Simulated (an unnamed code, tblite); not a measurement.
# The cluster C₃+: spin states and exact exchange

Aim: set other spin states of the cluster C₃+ against its doublet, on many levels of theory.

The runs use the unnamed code, Gaussian basis; as each input shows.

Levels to be run: quartet, relaxed (GFN1-xTB, GFN2-xTB, PBE0-D4/def2-TZVP, PBE-D4/def2-TZVP, r2SCAN-D4/def2-TZVP, BHLYP-D4/def2-TZVP, HF/def2-TZVP, BLYP-D4/def2-TZVP, B97M-V/def2-TZVP, r2SCAN0-D4/def2-TZVP, PBE+5HF/def2-TZVP, PBE+10HF/def2-TZVP, PBE+15HF/def2-TZVP, PBE+35HF/def2-TZVP, PBE+50HF/def2-TZVP, CCSD(T)/def2-TZVPP, MP2/def2-TZVP, RPA/def2-TZVP); the doublet's energies come from earlier runs.

### 1 The relaxed structure

The doublet was relaxed beforehand with r2SCAN-D4/def2-TZVP. At that level it is the lowest of the isomers that a small search found.

3 atoms, charge 1, spin multiplicity 2.

Atoms are counted from 1 here; the program's logs count them from 0.

Bond lengths: C1–C3 1.341 Å, C2–C3 1.252 Å. Angles: C1–C3–C2 156.8°.

The ion is computed in the gas phase, without counter-ions or solvent.

### 2 Relaxing the quartet

in.yaml

```yaml
crystal:
  periodic: [false, false, false]
  atoms:
    - {symbol: C, position_ang: [-0.612959, -0.440079, -1.044150]}
    - {symbol: C, position_ang: [0.704795, 0.508364, 0.909873]}
    - {symbol: C, position_ang: [-0.091826, -0.068286, 0.134276]}
basis:
  gaussian: {orbitals: def2-TZVP}
total_charge: 1
magnetization: {spin_polarized: true, initial_magnetization: 3}
hamiltonian: {xc: r2scan, dispersion: d4}
scf: {omitted_lower_state_checks: [starts]}
output: {orbitals: {seedname: orbitals}}
relax: {f_tol: 0.02, max_steps: 100}
```

Launch:

```bash
dft run in.yaml --threads 4 --pin off --events-out ev --progress --plain --max-ram 3916MiB
```

Standard output, cut to the lines that bear on the results:

```text
Functional definition: r2SCAN
  name "r2SCAN"
  cite "Furness, Kaplan, Ning, Perdew & Sun, J. Phys. Chem. Lett. 11, 8208 (2020) doi:10.1021/acs.jpclett.0c02405"
  cite "Furness, Kaplan, Ning, Perdew & Sun, J. Phys. Chem. Lett. 11, 9248 (2020) doi:10.1021/acs.jpclett.0c03077"
  parent r2scan
[...]
540 factors; their error is unknown
[...]
mean field -3089.32377265 eV, -113.5305546261 hartree, gradient 9.8e-6 eV, S^2 3.844806; 0 other end points of the search recorded, 0 dependent functions left out
[...]
reference -3089.32378360 eV, -113.5305550285 hartree; 10, 7 occupied and 83, 86 virtual orbitals, 540 factors
relax step   1: F+E_penalty+E_count = -3089.33075326 eV  Δ(F+E_penalty+E_count) = +0.000e0 eV  max|allowed force component| = 3.708e0 eV/Å  Δτ_max = 0.0000 Å  (53 SCF iters, accepted)
[...]
relax step   3: F+E_penalty+E_count = -3089.53997423 eV  Δ(F+E_penalty+E_count) = -7.439e-2 eV  max|allowed force component| = 2.725e-2 eV/Å  Δτ_max = 0.1623 Å  (343 SCF iters, accepted)
[...]
relax step   4: F+E_penalty+E_count = -3089.53998341 eV  Δ(F+E_penalty+E_count) = -9.183e-6 eV  max|allowed force component| = 9.185e-3 eV/Å  Δτ_max = 0.0003 Å  (188 SCF iters, accepted)
[...]
540 factors; their error is unknown
[...]
mean field -3089.53300075 eV, -113.5382436169 hartree, gradient 2.1e-10 eV, S^2 3.829779; 0 other end points of the search recorded, 0 dependent functions left out
[...]
reference -3089.53301162 eV, -113.5382440165 hartree; 10, 7 occupied and 83, 86 virtual orbitals, 540 factors
Total energy: -3089.53999429 eV, -113.5385006246 hartree
Atom 0 at    -0.656736    -0.472692    -0.972690 Å, force     0.001195     0.000820     0.006731 eV/Å
Atom 1 at     0.657889     0.473541     0.971450 Å, force    -0.001681    -0.001250     0.002454 eV/Å
Atom 2 at    -0.001143    -0.000849     0.001239 Å, force     0.000486     0.000430    -0.009185 eV/Å
Dipole moment:     0.000342     0.000286    -0.000489 e Å
Checks for a lower state left out: starts
```

It took 27 s on 4 threads of Arm Neoverse V2, shared host.

The steps of the relaxation:

| step | energy from step 1 (eV) | largest force component (eV/Å) |
| --- | --- | --- |
| 1 | 0.0000 | 3.7078 |
| 2 | -0.1348 | 1.7290 |
| 3 | -0.2092 | 0.0272 |
| 4 | -0.2092 | 0.0092 |

Close pairs (by a distance rule), those that changed most:

```
 bond  before (Å)  after (Å)  change (Å)
C1–C3       1.341      1.265      -0.076
C2–C3       1.252      1.265      +0.013
```

### 3 Quartet, GFN1-xTB

Tight binding, by tblite at 300 K electronic temperature and without a spin-polarisation term:

```python
tblite.interface.Calculator('GFN1-xTB', numbers, positions, charge=1, uhf=3).singlepoint()
```

Energy -144.9676 eV.

### 4 Quartet, GFN2-xTB

Tight binding, by tblite at 300 K electronic temperature and without a spin-polarisation term:

```python
tblite.interface.Calculator('GFN2-xTB', numbers, positions, charge=1, uhf=3).singlepoint()
```

Energy -146.4207 eV.

### 5 Quartet, PBE0-D4/def2-TZVP

start.molden holds the orbitals of an earlier run on this state, given as this run's starting guess.

in.yaml

```yaml
crystal:
  periodic: [false, false, false]
  atoms:
    - {symbol: C, position_ang: [-0.656736, -0.472692, -0.972690]}
    - {symbol: C, position_ang: [0.657889, 0.473541, 0.971450]}
    - {symbol: C, position_ang: [-0.001143, -0.000849, 0.001239]}
basis:
  gaussian: {orbitals: def2-TZVP, initial_orbitals: start.molden}
total_charge: 1
magnetization: {spin_polarized: true, initial_magnetization: 3}
hamiltonian: {xc: pbe0, dispersion: d4}
output: {orbitals: {seedname: orbitals}}
```

Same command.

Standard output, cut to the lines that bear on the results:

```text
Functional definition: PBE0
  name "PBE0"
  cite "Adamo & Barone, J. Chem. Phys. 110, 6158 (1999) doi:10.1063/1.478522"
  cite "Perdew, Burke & Ernzerhof, Phys. Rev. Lett. 77, 3865 (1996) doi:10.1103/PhysRevLett.77.3865"
  parent pbe
[...]
540 factors; their error is unknown
[...]
mean field -3087.08532204 eV, -113.4482930833 hartree, gradient 4.1e-7 eV, S^2 3.816688; 4 other end points of the search recorded, 0 dependent functions left out
reference -3087.08534619 eV, -113.4482939709 hartree; 10, 7 occupied and 83, 86 virtual orbitals, 540 factors
Total energy: -3087.11170198 eV, -113.4492625283 hartree
```

Wall time 6.5 s (4 threads of Arm Neoverse V2, shared host).

Report: HOMO -15.76 eV, LUMO -13.17 eV (over both spins); ⟨S²⟩ 3.817 (pure: 3.75).

### 6 Quartet, PBE-D4/def2-TZVP

Edit in.yaml of step 5 so:

```diff
@@ -10,3 +10,4 @@
 magnetization: {spin_polarized: true, initial_magnetization: 3}
-hamiltonian: {xc: pbe0, dispersion: d4}
+hamiltonian: {xc: pbe, dispersion: d4}
+scf: {omitted_lower_state_checks: [starts]}
 output: {orbitals: {seedname: orbitals}}
```

Launched as before.

Standard output:

```text
Functional definition: PBE
  name "PBE"
  cite "Perdew, Burke & Ernzerhof, Phys. Rev. Lett. 77, 3865 (1996) doi:10.1103/PhysRevLett.77.3865"
  parent pbe
  parameter kappa = 0.804
  parameter beta = 0.06672455060314922
  exchange = pbe_x(kappa = kappa, mu = beta*pi^2/3)
  correlation = pbe_c(beta = beta)
these checks for a lower state are left out or cut short: starts
540 factors; their error is unknown
mean field evaluation 1: about -3086.9737 eV, gradient 4.3e0 eV
mean field evaluation 2: about -3087.0391 eV, gradient 8.4e-2 eV
mean field evaluation 4: about -3087.0334 eV, gradient 3.1e-4 eV
mean field evaluation 8: about -3087.0334 eV, gradient 1.3e-5 eV
mean field -3087.03341632 eV, -113.4463855832 hartree, gradient 4.8e-6 eV, S^2 3.788240; 0 other end points of the search recorded, 0 dependent functions left out
reference -3087.03344909 eV, -113.4463867876 hartree; 10, 7 occupied and 83, 86 virtual orbitals, 540 factors
Total energy: -3087.06559180 eV, -113.4475680106 hartree
Checks for a lower state left out: starts
```

Wall time 1.5 s (4 threads of Arm Neoverse V2, shared host).

Report: HOMO -14.23 eV, LUMO -14.61 eV (over both spins; with the spin held, an empty level of the minority spin lies below the top filled one); ⟨S²⟩ 3.788 (pure: 3.75).

### 7 Quartet, r2SCAN-D4/def2-TZVP

Edit in.yaml of step 6 so:

```diff
@@ -10,3 +10,3 @@
 magnetization: {spin_polarized: true, initial_magnetization: 3}
-hamiltonian: {xc: pbe, dispersion: d4}
+hamiltonian: {xc: r2scan, dispersion: d4}
 scf: {omitted_lower_state_checks: [starts]}
```

Launched as before.

Standard output, cut to the lines that bear on the results:

```text
Functional definition: r2SCAN
  name "r2SCAN"
  cite "Furness, Kaplan, Ning, Perdew & Sun, J. Phys. Chem. Lett. 11, 8208 (2020) doi:10.1021/acs.jpclett.0c02405"
  cite "Furness, Kaplan, Ning, Perdew & Sun, J. Phys. Chem. Lett. 11, 9248 (2020) doi:10.1021/acs.jpclett.0c03077"
  parent r2scan
[...]
540 factors; their error is unknown
[...]
mean field -3089.53300075 eV, -113.5382436168 hartree, gradient 2.0e-6 eV, S^2 3.829779; 0 other end points of the search recorded, 0 dependent functions left out
reference -3089.53301162 eV, -113.5382440164 hartree; 10, 7 occupied and 83, 86 virtual orbitals, 540 factors
Total energy: -3089.53999428 eV, -113.5385006244 hartree
Checks for a lower state left out: starts
```

It took 6.5 s on 4 threads of Arm Neoverse V2, shared host.

From the report: HOMO -14.78 eV, LUMO -13.87 eV (over both spins); ⟨S²⟩ 3.830 (pure: 3.75).

### 8 Quartet, BHLYP-D4/def2-TZVP

Edit in.yaml of step 7 so:

```diff
@@ -10,3 +10,3 @@
 magnetization: {spin_polarized: true, initial_magnetization: 3}
-hamiltonian: {xc: r2scan, dispersion: d4}
+hamiltonian: {xc: {name: BHLYP}, dispersion: d4}
 scf: {omitted_lower_state_checks: [starts]}
```

Same command.

Standard output:

```text
Functional definition: BHLYP
  name "BHLYP"
  cite "Becke, J. Chem. Phys. 98, 1372 (1993) doi:10.1063/1.464304"
  cite "Becke, Phys. Rev. A 38, 3098 (1988) doi:10.1103/PhysRevA.38.3098"
  cite "Lee, Yang & Parr, Phys. Rev. B 37, 785 (1988) doi:10.1103/PhysRevB.37.785"
  parameter a = 0.5
  exchange = (1 - a)*b88_x + a*exact_x
  correlation = lyp_c
these checks for a lower state are left out or cut short: starts
663 factors; their error is unknown
mean field evaluation 1: about -3089.1841 eV, gradient 3.4e0 eV
mean field evaluation 2: about -3089.2322 eV, gradient 6.0e-2 eV
mean field evaluation 4: about -3089.2687 eV, gradient 1.8e-4 eV
mean field evaluation 8: about -3089.2687 eV, gradient 2.7e-5 eV
mean field -3089.26870838 eV, -113.5285310514 hartree, gradient 8.0e-6 eV, S^2 3.831911; 0 other end points of the search recorded, 0 dependent functions left out
reference -3089.26883560 eV, -113.5285357266 hartree; 10, 7 occupied and 83, 86 virtual orbitals, 663 factors
Total energy: -3089.30688724 eV, -113.5299340986 hartree
Checks for a lower state left out: starts
```

It took 1.8 s on 4 threads of Arm Neoverse V2, shared host.

Report: HOMO -17.09 eV, LUMO -12.20 eV (over both spins); ⟨S²⟩ 3.832 (pure: 3.75).

### 9 Quartet, HF/def2-TZVP

Edit in.yaml of step 8 so:

```diff
@@ -10,3 +10,3 @@
 magnetization: {spin_polarized: true, initial_magnetization: 3}
-hamiltonian: {xc: {name: BHLYP}, dispersion: d4}
+hamiltonian: {xc: hf}
 scf: {omitted_lower_state_checks: [starts]}
```

Same command.

Standard output:

```text
Functional definition: HF
  name "HF"
  cite "Fock, Z. Phys. 61, 126 (1930) doi:10.1007/BF01340294"
  parent pbe
  exchange = exact_x
  correlation = 0
these checks for a lower state are left out or cut short: starts
699 factors; their error is unknown
mean field evaluation 1: about -3073.9730 eV, gradient 1.2e1 eV
mean field evaluation 2: about -3074.6240 eV, gradient 6.2e-1 eV
mean field evaluation 4: about -3074.7080 eV, gradient 4.2e-1 eV
mean field evaluation 8: about -3074.7792 eV, gradient 3.4e-1 eV
mean field evaluation 16: about -3074.7888 eV, gradient 1.3e-5 eV
mean field -3074.78878733 eV, -112.9964037676 hartree, gradient 6.2e-6 eV, S^2 4.288568; 0 other end points of the search recorded, 0 dependent functions left out
reference -3074.78878733 eV, -112.9964037676 hartree; 10, 7 occupied and 83, 86 virtual orbitals, 699 factors
Total energy: -3074.78878733 eV, -112.9964037676 hartree
Checks for a lower state left out: starts
```

It took 0.55 s on 4 threads of Arm Neoverse V2, shared host.

HOMO -20.01 eV, LUMO -8.64 eV (over both spins); ⟨S²⟩ 4.289 (pure: 3.75). Doubts: spin contamination.

### 10 Quartet, BLYP-D4/def2-TZVP

Edit in.yaml of step 9 so:

```diff
@@ -10,3 +10,3 @@
 magnetization: {spin_polarized: true, initial_magnetization: 3}
-hamiltonian: {xc: hf}
+hamiltonian: {xc: {name: BLYP}, dispersion: d4}
 scf: {omitted_lower_state_checks: [starts]}
```

Same command.

Standard output:

```text
Functional definition: BLYP
  name "BLYP"
  cite "Becke, Phys. Rev. A 38, 3098 (1988) doi:10.1103/PhysRevA.38.3098"
  cite "Lee, Yang & Parr, Phys. Rev. B 37, 785 (1988) doi:10.1103/PhysRevB.37.785"
  parameter beta = 0.0042
  parameter a = 0.04918
  parameter b = 0.132
  parameter c = 0.2533
  parameter d = 0.349
  exchange = b88_x(beta = beta)
  correlation = lyp_c(a = a, b = b, c = c, d = d)
these checks for a lower state are left out or cut short: starts
540 factors; their error is unknown
mean field evaluation 1: about -3090.2845 eV, gradient 6.2e0 eV
mean field evaluation 2: about -3090.4141 eV, gradient 1.5e-1 eV
mean field evaluation 4: about -3090.4084 eV, gradient 8.5e-4 eV
mean field evaluation 8: about -3090.4084 eV, gradient 1.7e-5 eV
mean field -3090.40836321 eV, -113.5704125940 hartree, gradient 7.7e-6 eV, S^2 3.778461; 0 other end points of the search recorded, 0 dependent functions left out
reference -3090.40862176 eV, -113.5704220956 hartree; 10, 7 occupied and 83, 86 virtual orbitals, 540 factors
Total energy: -3090.48352419 eV, -113.5731747091 hartree
Checks for a lower state left out: starts
```

Run time: 1.5 s. Hardware: 4 threads of Arm Neoverse V2, shared host.

From the report: HOMO -13.99 eV, LUMO -14.76 eV (over both spins; with the spin held, an empty level of the minority spin lies below the top filled one); ⟨S²⟩ 3.778 (pure: 3.75).

### 11 Quartet, B97M-V/def2-TZVP

Edit in.yaml of step 10 so:

```diff
@@ -10,3 +10,3 @@
 magnetization: {spin_polarized: true, initial_magnetization: 3}
-hamiltonian: {xc: {name: BLYP}, dispersion: d4}
+hamiltonian: {xc: {name: B97M-V}}
 scf: {omitted_lower_state_checks: [starts]}
```

Launched as before.

Standard output, cut to the lines that bear on the results:

```text
Functional definition: B97M-V
  name "B97M-V"
  cite "Mardirossian & Head-Gordon, J. Chem. Phys. 142, 074111 (2015) doi:10.1063/1.4907719"
  cite "Becke, J. Chem. Phys. 107, 8554 (1997) doi:10.1063/1.475007"
  cite "Vydrov & Van Voorhis, J. Chem. Phys. 133, 244103 (2010) doi:10.1063/1.3521275"
  # Of w^i u^j: cxij and so on, Table III.
[...]
  gx(w, u) = cx00 + cx01*u + cx02*u^2 + (cx10 + cx11*u)*w
  gss(w, u) = css00 + css02*u^2 + css10*w + (css32*w^3 + css42*w^4)*u^2
  gos(w, u) = cos00 + cos01*u + cos03*u^3 + cos10*w + cos32*w^3*u^2
[...]
      + integral(e_c_pw_mod_opposite_spin*gos(b97_w_opposite, b97_u_opposite)) + vv10(b, c)
[...]
540 factors; their error is unknown
[...]
mean field -3091.16195115 eV, -113.5981064400 hartree, gradient 2.1e-6 eV, S^2 3.807850; 0 other end points of the search recorded, 0 dependent functions left out
reference -3091.16199721 eV, -113.5981081328 hartree; 10, 7 occupied and 83, 86 virtual orbitals, 540 factors
Total energy: -3091.16199721 eV, -113.5981081328 hartree
Checks for a lower state left out: starts
```

Wall time 6.5 s (4 threads of Arm Neoverse V2, shared host).

Report: HOMO -14.56 eV, LUMO -15.03 eV (over both spins; with the spin held, an empty level of the minority spin lies below the top filled one); ⟨S²⟩ 3.808 (pure: 3.75).

### 12 Quartet, r2SCAN0-D4/def2-TZVP

Edit in.yaml of step 11 so:

```diff
@@ -10,3 +10,3 @@
 magnetization: {spin_polarized: true, initial_magnetization: 3}
-hamiltonian: {xc: {name: B97M-V}}
+hamiltonian: {xc: {name: r2SCAN0}, dispersion: d4}
 scf: {omitted_lower_state_checks: [starts]}
```

The command is unchanged.

Standard output, cut to the lines that bear on the results:

```text
Functional definition: r2SCAN0
  name "r2SCAN0"
  cite "Bursch, Neugebauer, Ehlert & Grimme, J. Chem. Phys. 156, 134105 (2022) doi:10.1063/5.0086040"
  cite "Furness, Kaplan, Ning, Perdew & Sun, J. Phys. Chem. Lett. 11, 8208 (2020) doi:10.1021/acs.jpclett.0c02405"
  cite "Furness, Kaplan, Ning, Perdew & Sun, J. Phys. Chem. Lett. 11, 9248 (2020) doi:10.1021/acs.jpclett.0c03077"
  parent r2scan
[...]
540 factors; their error is unknown
[...]
mean field -3089.03366483 eV, -113.5198933602 hartree, gradient 2.8e-6 eV, S^2 3.852516; 1 other end points of the search recorded, 0 dependent functions left out
reference -3089.03367335 eV, -113.5198936732 hartree; 10, 7 occupied and 83, 86 virtual orbitals, 540 factors
Total energy: -3089.04192219 eV, -113.5201968125 hartree
Checks for a lower state left out: starts
```

Wall time 7 s (4 threads of Arm Neoverse V2, shared host).

From the report: HOMO -16.19 eV, LUMO -12.89 eV (over both spins); ⟨S²⟩ 3.853 (pure: 3.75).

### 13 Quartet, PBE+5HF/def2-TZVP

Edit in.yaml of step 12 so:

```diff
@@ -10,3 +10,3 @@
 magnetization: {spin_polarized: true, initial_magnetization: 3}
-hamiltonian: {xc: {name: r2SCAN0}, dispersion: d4}
+hamiltonian: {xc: {text: "exchange = 0.95*pbe_x + 0.05*exact_x\ncorrelation = pbe_c"}}
 scf: {omitted_lower_state_checks: [starts]}
```

Launched as before.

Standard output:

```text
Functional definition: unnamed
  exchange = 0.95*pbe_x + 0.05*exact_x
  correlation = pbe_c
these checks for a lower state are left out or cut short: starts
540 factors; their error is unknown
mean field evaluation 1: about -3086.9929 eV, gradient 3.5e0 eV
mean field evaluation 2: about -3087.0345 eV, gradient 5.6e-2 eV
mean field evaluation 4: about -3087.0330 eV, gradient 1.9e-4 eV
mean field evaluation 8: about -3087.0330 eV, gradient 1.0e-5 eV
mean field -3087.03300954 eV, -113.4463706344 hartree, gradient 4.2e-6 eV, S^2 3.793319; 0 other end points of the search recorded, 0 dependent functions left out
reference -3087.03304055 eV, -113.4463717742 hartree; 10, 7 occupied and 83, 86 virtual orbitals, 540 factors
Total energy: -3087.03304055 eV, -113.4463717742 hartree
Checks for a lower state left out: starts
```

Wall time 1.6 s (4 threads of Arm Neoverse V2, shared host).

HOMO -14.53 eV, LUMO -14.32 eV (over both spins); ⟨S²⟩ 3.793 (pure: 3.75).

### 14 Quartet, PBE+10HF/def2-TZVP

Edit in.yaml of step 13 so:

```diff
@@ -10,3 +10,3 @@
 magnetization: {spin_polarized: true, initial_magnetization: 3}
-hamiltonian: {xc: {text: "exchange = 0.95*pbe_x + 0.05*exact_x\ncorrelation = pbe_c"}}
+hamiltonian: {xc: {text: "exchange = 0.90*pbe_x + 0.10*exact_x\ncorrelation = pbe_c"}}
 scf: {omitted_lower_state_checks: [starts]}
```

Launched as before.

Standard output:

```text
Functional definition: unnamed
  exchange = 0.90*pbe_x + 0.10*exact_x
  correlation = pbe_c
these checks for a lower state are left out or cut short: starts
540 factors; their error is unknown
mean field evaluation 1: about -3087.0122 eV, gradient 2.6e0 eV
mean field evaluation 2: about -3087.0354 eV, gradient 3.5e-2 eV
mean field evaluation 4: about -3087.0381 eV, gradient 1.2e-4 eV
mean field evaluation 8: about -3087.0381 eV, gradient 2.2e-5 eV
mean field evaluation 16: about -3087.0381 eV, gradient 1.3e-4 eV
mean field -3087.03807592 eV, -113.4465568204 hartree, gradient 3.9e-6 eV, S^2 3.798722; 0 other end points of the search recorded, 0 dependent functions left out
reference -3087.03810519 eV, -113.4465578962 hartree; 10, 7 occupied and 83, 86 virtual orbitals, 540 factors
Total energy: -3087.03810519 eV, -113.4465578962 hartree
Checks for a lower state left out: starts
```

Wall time 1.6 s (4 threads of Arm Neoverse V2, shared host).

Report: HOMO -14.83 eV, LUMO -14.03 eV (over both spins); ⟨S²⟩ 3.799 (pure: 3.75).

### 15 Quartet, PBE+15HF/def2-TZVP

Edit in.yaml of step 14 so:

```diff
@@ -10,3 +10,3 @@
 magnetization: {spin_polarized: true, initial_magnetization: 3}
-hamiltonian: {xc: {text: "exchange = 0.90*pbe_x + 0.10*exact_x\ncorrelation = pbe_c"}}
+hamiltonian: {xc: {text: "exchange = 0.85*pbe_x + 0.15*exact_x\ncorrelation = pbe_c"}}
 scf: {omitted_lower_state_checks: [starts]}
```

Launched as before.

Standard output:

```text
Functional definition: unnamed
  exchange = 0.85*pbe_x + 0.15*exact_x
  correlation = pbe_c
these checks for a lower state are left out or cut short: starts
540 factors; their error is unknown
mean field evaluation 1: about -3087.0314 eV, gradient 1.7e0 eV
mean field evaluation 2: about -3087.0417 eV, gradient 1.4e-2 eV
mean field evaluation 4: about -3087.0485 eV, gradient 8.0e-5 eV
mean field evaluation 8: about -3087.0485 eV, gradient 1.6e-5 eV
mean field -3087.04853675 eV, -113.4469412488 hartree, gradient 1.7e-6 eV, S^2 3.804430; 0 other end points of the search recorded, 0 dependent functions left out
reference -3087.04856430 eV, -113.4469422613 hartree; 10, 7 occupied and 83, 86 virtual orbitals, 540 factors
Total energy: -3087.04856430 eV, -113.4469422613 hartree
Checks for a lower state left out: starts
```

It took 1.6 s on 4 threads of Arm Neoverse V2, shared host.

HOMO -15.14 eV, LUMO -13.74 eV (over both spins); ⟨S²⟩ 3.804 (pure: 3.75).

### 16 Quartet, PBE+35HF/def2-TZVP

Edit in.yaml of step 15 so:

```diff
@@ -10,3 +10,3 @@
 magnetization: {spin_polarized: true, initial_magnetization: 3}
-hamiltonian: {xc: {text: "exchange = 0.85*pbe_x + 0.15*exact_x\ncorrelation = pbe_c"}}
+hamiltonian: {xc: {text: "exchange = 0.65*pbe_x + 0.35*exact_x\ncorrelation = pbe_c"}}
 scf: {omitted_lower_state_checks: [starts]}
```

Launched as before.

Standard output:

```text
Functional definition: unnamed
  exchange = 0.65*pbe_x + 0.35*exact_x
  correlation = pbe_c
these checks for a lower state are left out or cut short: starts
603 factors; their error is unknown
mean field evaluation 1: about -3087.1083 eV, gradient 1.7e0 eV
mean field evaluation 2: about -3087.1188 eV, gradient 1.3e-2 eV
mean field evaluation 4: about -3087.1428 eV, gradient 9.0e-5 eV
mean field evaluation 8: about -3087.1428 eV, gradient 1.9e-5 eV
mean field -3087.14279870 eV, -113.4504053117 hartree, gradient 4.2e-6 eV, S^2 3.829932; 0 other end points of the search recorded, 0 dependent functions left out
reference -3087.14281952 eV, -113.4504060767 hartree; 10, 7 occupied and 83, 86 virtual orbitals, 603 factors
Total energy: -3087.14281952 eV, -113.4504060767 hartree
Checks for a lower state left out: starts
```

Run time: 1.6 s. Hardware: 4 threads of Arm Neoverse V2, shared host.

From the report: HOMO -16.39 eV, LUMO -12.61 eV (over both spins); ⟨S²⟩ 3.830 (pure: 3.75).

(Continued in part 2 of 2.)
